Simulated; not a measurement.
### Question
MgTe (zinc blende, F-43m) is relaxed with plane-wave PAW PBEsol. What lattice parameters of the conventional cell result?

### Answer
a = 6.439 Å.

### Question
Is it a metal or does it have a gap at this level?

### Answer
A gap of 2.35 eV, direct.

Measured, for comparison: gap (eV) 3.67 [0 K or low temperature; 2 K; as given in arXiv:1206.3780] against 2.35. The calculation is for a static lattice.

Symmetry was held in the PBEsol relaxation. Spin–orbit coupling is left out.

Potentials: the later of the program's two PAW sets.
